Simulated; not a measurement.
**NH4+ (singlet): from Hartree-Fock to the top rungs at scale of all distances = 1.527, cc-pVDZ**

How much of the correlation energy of NH4+ (singlet) does each wave-function method recover here?

Computed with an electronic-structure code, Gaussian basis. Level: cc-pVDZ, core rule «outside noble gas», up to 1 orbitals frozen.

To be run: UHF; CCSD(T) on RHF; CCSD(T) on UHF; BCCD(T) on RHF; CISD; CCSDT(Q) on RHF; CCSDT(Q) on UHF; CASSCF and MRCISD+Q, 2 electrons in 2 orbitals; CASSCF and NEVPT2, 2 electrons in 2 orbitals; CASSCF and MRCISD+Q, 8 electrons in 8 orbitals; CASSCF and NEVPT2, 8 electrons in 8 orbitals.

14 further runs of the same task are left out: 1 for a mislabelled method, 1 for a known fault of the program, 10 that didn't finish, 2 set aside as unsound or not needed.

## 1. The geometry

The geometry derives from a PBE0/def2-TZVP stationary point (not a proven minimum). All distances are scaled together.

5 atoms, charge 1, spin multiplicity 1.

Atoms are counted from 1 here; the program's logs count them from 0.

No contacts short enough for the rule that draws bonds.

As a file:

```xyz
5
H4N
N     0.0000    0.0000    0.0000
H     0.9015    0.9044    0.9013
H    -0.9054   -0.8983    0.9035
H    -0.8994    0.9003   -0.9074
H     0.9033   -0.9065   -0.8973
```

In the tables R marks a restricted determinant and U an unrestricted one; 'valence' is the active space of 8 electrons in 8 orbitals; 'pair' is the active space of 2 electrons in 2 orbitals; energies count from the table's Hartree-Fock row.

## 2. UHF

File in.yaml:

```yaml
crystal:
  periodic: [false, false, false]
  atoms:
    - {symbol: N, position_ang: [0.000000, 0.000000, 0.000000]}
    - {symbol: H, position_ang: [0.901454, 0.904446, 0.901256]}
    - {symbol: H, position_ang: [-0.905391, -0.898252, 0.903502]}
    - {symbol: H, position_ang: [-0.899377, 0.900316, -0.907445]}
    - {symbol: H, position_ang: [0.903314, -0.906509, -0.897313]}
basis:
  gaussian: {orbitals: cc-pVDZ}
total_charge: 1
magnetization: {spin_polarized: true, initial_magnetization: 0}
hamiltonian: {xc: hf}
output: {orbitals: {seedname: orbitals}}
```

Run with:

```
> dft run in.yaml --threads 1 --pin off --events-out ev --progress --plain --max-ram 2393MiB
```

What it wrote:

```text
Functional definition: HF
  name "HF"
  cite "Fock, Z. Phys. 61, 126 (1930) doi:10.1007/BF01340294"
  parent pbe
  exchange = exact_x
  correlation = 0
330 factors; integrals over basis functions are off by at most 3.9e-4 eV
mean field evaluation 1: about -1519.9309 eV, gradient 4.0e1 eV
mean field evaluation 2: about -1519.9311 eV, gradient 4.0e1 eV
mean field evaluation 4: about -1527.5892 eV, gradient 1.4e0 eV
mean field evaluation 8: about -1527.6039 eV, gradient 2.0e-5 eV
mean field evaluation 16: about -1527.7556 eV, gradient 1.9e-3 eV
mean field -1527.75561105 eV, -56.1439831560 hartree, gradient 2.6e-5 eV, S^2 0.602078; 1 other end points of the search recorded, 0 dependent functions left out
reference -1527.75561105 eV, -56.1439831560 hartree; 5, 5 occupied and 29, 29 virtual orbitals, 330 factors
Total energy: -1527.75561105 eV, -56.1439831560 hartree
```

It took 0.18 s on 1 thread of Intel Xeon Platinum 8375C at 2.90GHz, shared host.

From the report: ⟨S²⟩ of the determinant 0.602 (pure singlet: 0.00). The determinant is far from a pure spin state, so its energy mixes those of several spin states (harmless only where they are near-degenerate, as at dissociation).

The unrestricted solution breaks the spin symmetry, so the restricted determinant is unstable here.

## 3. CCSD(T) on RHF

in.yaml, as its differences from that of step 2:

```diff
@@ -11,4 +11,3 @@
 total_charge: 1
-magnetization: {spin_polarized: true, initial_magnetization: 0}
-hamiltonian: {xc: hf}
-output: {orbitals: {seedname: orbitals}}
+magnetization: {spin_polarized: false}
+correlation: {method: ccsd_t, electrons: outside_noble_gas}
```

Launched as before.

What it wrote, shortened:

```text
Functional definition: HF
  name "HF"
  cite "Fock, Z. Phys. 61, 126 (1930) doi:10.1007/BF01340294"
  parent pbe
[...]
330 factors; integrals over basis functions are off by at most 3.9e-4 eV
[...]
mean field -1527.60389633 eV, -56.1384077428 hartree, gradient 4.4e-7 eV, S^2 0.000000; 0 other end points of the search recorded, 0 dependent functions left out; unrestricted orbitals would lower it
1 core orbitals not correlated: weight in the atoms' cores, before any rotation towards them, 1.000 or more for the frozen orbitals, at most 0.000 for the correlated occupied ones
reference -1527.60389633 eV, -56.1384077428 hartree; 4, 4 occupied and 29, 29 virtual orbitals, 330 factors
second order -6.72269886 eV of doubles, -0.00000000 eV of singles
cycle   1  -6.62516730 eV  change    9.8e-2 eV  update   9.5e-2
[...]
cycle  11  -7.22313970 eV  change    3.9e-7 eV  update   4.9e-7
perturbative correction -0.30347530 eV, -0.0111525116 hartree
Total energy: -1535.13051133 eV, -56.4150057425 hartree
```

Run time: 0.24 s. Hardware: 1 thread of Intel Xeon Platinum 8375C at 2.90GHz, shared host.

From the report: correlation -7.5266 eV; T1 0.019; largest double amplitude 0.11.

## 4. CCSD(T) on UHF

in.yaml, as its differences from that of step 3:

```diff
@@ -11,3 +11,3 @@
 total_charge: 1
-magnetization: {spin_polarized: false}
+magnetization: {spin_polarized: true, initial_magnetization: 0}
 correlation: {method: ccsd_t, electrons: outside_noble_gas}
```

Same command.

What it wrote, shortened:

```text
Functional definition: HF
  name "HF"
  cite "Fock, Z. Phys. 61, 126 (1930) doi:10.1007/BF01340294"
  parent pbe
[...]
330 factors; integrals over basis functions are off by at most 3.9e-4 eV
[...]
mean field -1527.75561105 eV, -56.1439831560 hartree, gradient 4.1e-6 eV, S^2 0.602078; 2 other end points of the search recorded, 0 dependent functions left out
determinant -1527.75561105 eV, -56.1439831560 hartree, with singles and doubles -1534.75519866 eV, -56.4012132564 hartree
determinant -1527.60389633 eV, -56.1384077428 hartree, with singles and doubles -1534.82595945 eV, -56.4038136674 hartree
1 core orbitals not correlated: weight in the atoms' cores, before any rotation towards them, 1.000 or more for the frozen orbitals, at most 0.000 for the correlated occupied ones
reference -1527.75561105 eV, -56.1439831560 hartree; 4, 4 occupied and 29, 29 virtual orbitals, 330 factors
second order -5.36886239 eV of doubles, -0.00000000 eV of singles
cycle   1  -7.00216832 eV  change   -2.6e-3 eV  update   1.7e-3
[...]
cycle   9  -7.00535206 eV  change   -3.4e-6 eV  update   1.1e-6
perturbative correction -0.29885305 eV, -0.0109826470 hartree
WARN: the results are in doubt because among natural orbitals full CI differs from the method by -0.090 eV
Total energy: -1535.05981616 eV, -56.4124077430 hartree
In doubt: among natural orbitals full CI differs from the method by -0.090 eV
```

It took 0.84 s on 1 thread of Intel Xeon Platinum 8375C at 2.90GHz, shared host.

From the report: ⟨S²⟩ of the determinant 0.602 (pure singlet: 0.00); correlation -7.3042 eV; T1 0.101; largest double amplitude 0.12. The determinant is far from a pure spin state, so its energy mixes those of several spin states (harmless only where they are near-degenerate, as at dissociation). Mind the lines of doubt at the end of the log.

## 5. BCCD(T) on RHF

in.yaml, as its differences from that of step 4:

```diff
@@ -11,3 +11,3 @@
 total_charge: 1
-magnetization: {spin_polarized: true, initial_magnetization: 0}
-correlation: {method: ccsd_t, electrons: outside_noble_gas}
+magnetization: {spin_polarized: false}
+correlation: {method: bccd_t, electrons: outside_noble_gas}
```

The command is unchanged.

What it wrote, shortened:

```text
Functional definition: HF
  name "HF"
  cite "Fock, Z. Phys. 61, 126 (1930) doi:10.1007/BF01340294"
  parent pbe
[...]
330 factors; integrals over basis functions are off by at most 3.9e-4 eV
[...]
mean field -1527.60389633 eV, -56.1384077428 hartree, gradient 4.4e-7 eV, S^2 0.000000; 0 other end points of the search recorded, 0 dependent functions left out; unrestricted orbitals would lower it
1 core orbitals not correlated: weight in the atoms' cores, before any rotation towards them, 1.000 or more for the frozen orbitals, at most 0.000 for the correlated occupied ones
reference -1527.60389633 eV, -56.1384077428 hartree; 4, 4 occupied and 29, 29 virtual orbitals, 330 factors
second order -6.72269886 eV of doubles, -0.00000000 eV of singles
cycle   1  -6.63725215 eV  change    8.5e-2 eV  update   9.5e-2
[...]
cycle  11  -7.20477709 eV  change   -1.3e-6 eV  update   7.9e-7
perturbative correction -0.32052317 eV, -0.0117790091 hartree
Total energy: -1535.12919658 eV, -56.4149574263 hartree
```

It took 0.3 s on 1 thread of Intel Xeon Platinum 8375C at 2.90GHz, shared host.

From the report: correlation -7.5253 eV; largest double amplitude 0.11.

## 6. CISD

in.yaml, as its differences from that of step 5:

```diff
@@ -11,3 +11,2 @@
 total_charge: 1
-magnetization: {spin_polarized: false}
-correlation: {method: bccd_t, electrons: outside_noble_gas}
+correlation: {active_space: {ras: {orbitals: [4, 0, 29], electrons: 8, max_holes: 2, max_particles: 2}, fixed_orbitals: true}}
```

Same command.

What it wrote:

```text
Functional definition: HF
  name "HF"
  cite "Fock, Z. Phys. 61, 126 (1930) doi:10.1007/BF01340294"
  parent pbe
  exchange = exact_x
  correlation = 0
330 factors; integrals over basis functions are off by at most 3.9e-4 eV
mean field evaluation 1: about -1519.9309 eV, gradient 5.7e1 eV
mean field evaluation 2: about -1519.9311 eV, gradient 5.7e1 eV
mean field evaluation 4: about -1527.5892 eV, gradient 2.0e0 eV
mean field evaluation 8: about -1527.6039 eV, gradient 1.6e-5 eV
mean field -1527.60389633 eV, -56.1384077428 hartree, gradient 4.4e-7 eV, S^2 0.000000; 0 other end points of the search recorded, 0 dependent functions left out
reference -1527.60389633 eV, -56.1384077428 hartree; 5, 5 occupied and 29, 29 virtual orbitals, 330 factors
state -1534.17448817 eV, -56.3798725394 hartree
Total energy: -1534.17448817 eV, -56.3798725394 hartree
```

Run time: 0.51 s. Hardware: 1 thread of Intel Xeon Platinum 8375C at 2.90GHz, shared host.

From the report: 4,835 determinants.

## 7. CCSDT(Q) on RHF

in.yaml, as its differences from that of step 6:

```diff
@@ -11,2 +11,3 @@
 total_charge: 1
-correlation: {active_space: {ras: {orbitals: [4, 0, 29], electrons: 8, max_holes: 2, max_particles: 2}, fixed_orbitals: true}}
+magnetization: {spin_polarized: false}
+correlation: {method: ccsdt_q, electrons: outside_noble_gas}
```

The command is unchanged.

What it wrote, shortened:

```text
Functional definition: HF
  name "HF"
  cite "Fock, Z. Phys. 61, 126 (1930) doi:10.1007/BF01340294"
  parent pbe
[...]
627 factors; integrals over basis functions are off by at most 1.7e-7 eV
[...]
mean field -1527.60389325 eV, -56.1384076298 hartree, gradient 4.4e-7 eV, S^2 0.000000; 0 other end points of the search recorded, 0 dependent functions left out; unrestricted orbitals would lower it
1 core orbitals not correlated: weight in the atoms' cores, before any rotation towards them, 1.000 or more for the frozen orbitals, at most 0.000 for the correlated occupied ones
reference -1527.60389325 eV, -56.1384076298 hartree; 4, 4 occupied and 29, 29 virtual orbitals, 627 factors
second order -6.72272831 eV of doubles, -0.00000000 eV of singles
cycle   1  -6.62517455 eV  change    9.8e-2 eV  update   1.1e-1
[...]
cycle  15  -7.53473704 eV  change    6.7e-7 eV  update   1.1e-7
perturbative correction -0.04170124 eV, -0.0015324923 hartree
Total energy: -1535.18033152 eV, -56.4168366009 hartree
```

It took 1.5 s on 1 thread of Intel Xeon Platinum 8375C at 2.90GHz, shared host.

From the report: correlation -7.5764 eV; T1 0.021; largest double amplitude 0.12.

## 8. CCSDT(Q) on UHF

in.yaml, as its differences from that of step 7:

```diff
@@ -11,3 +11,3 @@
 total_charge: 1
-magnetization: {spin_polarized: false}
+magnetization: {spin_polarized: true, initial_magnetization: 0}
 correlation: {method: ccsdt_q, electrons: outside_noble_gas}
```

Same command.

What it wrote, shortened:

```text
Functional definition: HF
  name "HF"
  cite "Fock, Z. Phys. 61, 126 (1930) doi:10.1007/BF01340294"
  parent pbe
[...]
627 factors; integrals over basis functions are off by at most 1.7e-7 eV
[...]
mean field -1527.75561171 eV, -56.1439831804 hartree, gradient 4.5e-6 eV, S^2 0.602085; 2 other end points of the search recorded, 0 dependent functions left out
determinant -1527.75561171 eV, -56.1439831804 hartree, with singles and doubles -1534.75520675 eV, -56.4012135536 hartree
determinant -1527.60389325 eV, -56.1384076298 hartree, with singles and doubles -1534.82596790 eV, -56.4038139778 hartree
1 core orbitals not correlated: weight in the atoms' cores, before any rotation towards them, 1.000 or more for the frozen orbitals, at most 0.000 for the correlated occupied ones
reference -1527.75561171 eV, -56.1439831804 hartree; 4, 4 occupied and 29, 29 virtual orbitals, 627 factors
second order -5.36886812 eV of doubles, -0.00000000 eV of singles
cycle   1  -5.63065358 eV  change   -2.6e-1 eV  update   1.3e-1
[...]
cycle  16  -7.37387289 eV  change    9.5e-7 eV  update   3.7e-7
perturbative correction -0.04658965 eV, -0.0017121379 hartree
Total energy: -1535.17607424 eV, -56.4166801488 hartree
```

It took 6 s on 1 thread of Intel Xeon Platinum 8375C at 2.90GHz, shared host.

From the report: ⟨S²⟩ of the determinant 0.602 (pure singlet: 0.00); correlation -7.4205 eV; T1 0.109; largest double amplitude 0.12. The determinant is far from a pure spin state, so its energy mixes those of several spin states (harmless only where they are near-degenerate, as at dissociation).

[end of part 1 of 2]
